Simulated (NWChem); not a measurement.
**CAM-B3LYP/def2-SVP run of CH4O (methanol)**

Wanted: a single-point energy of CH4O (methanol). 

The calculation is run with NWChem 7.3.0.

8 further runs of the same task are left out: 8 set aside as unsound or not needed.

## (1) Starting point

CH4O has 6 atoms, charge 0, and is taken as a singlet. As SMILES, `CO`. Geometry: relaxed at PBE0-D4/def2-TZVP.

Bond lengths: C1–O2 1.409 Å, C1–H3 1.090 Å, C1–H4 1.097 Å, C1–H5 1.097 Å, O2–H6 0.959 Å. Angles: C1–O2–H6 108.5°, O2–C1–H3 107.0°, O2–C1–H4 112.4°, O2–C1–H5 112.4°, H3–C1–H4 108.1°, H3–C1–H5 108.1°, H4–C1–H5 108.6°.

## (2) A single-point energy at CAM-B3LYP/def2-SVP

Input file ch4o.nw:

```
start ch4o
memory 2200 mb
geometry units angstrom noautosym nocenter noautoz
  C       -0.088400      -0.207400      -0.275700
  O       -0.165000       0.316500       1.030100
  H       -0.864700      -0.968400      -0.360900
  H        0.878800      -0.683600      -0.479200
  H       -0.272700       0.554400      -1.043400
  H        0.512100       0.988500       1.129100
end
basis "ao basis" spherical bse
  * library def2-SVP
end
dft
  xc xcamb88 1.00 lyp 0.81 vwn_5 0.19 hfexch 1.00
  cam 0.33 cam_alpha 0.19 cam_beta 0.46
  grid fine
  convergence energy 1e-08
  direct
  iterations 100
  mulliken
  noprint "final vectors analysis"
end
task dft energy
```

Command:

```console
$ nwchem ch4o.nw > ch4o.out
```

What values should one expect? Wanted: total energy; dipole moment.

**Answer.** As computed:

Level: CAM-B3LYP/def2-SVP.

| quantity | value |
| --- | --- |
| total energy | -115.57765 Eh |
| dipole moment | 1.68 D |

The measured dipole moment is 1.70 D (NIST CCCBDB); the computed value is 0.02 D (1.3 %) too low.

**Sources of the measured values.**

NIST CCCBDB quotes, for the gas: dipole moment 1.7 D.

Cost: the NWChem run behind this (6 atoms in its input) took 4.5 s of wall time on one thread of Intel Xeon 6975P-C (Granite Rapids). The host was shared with other jobs, which can slow a run.
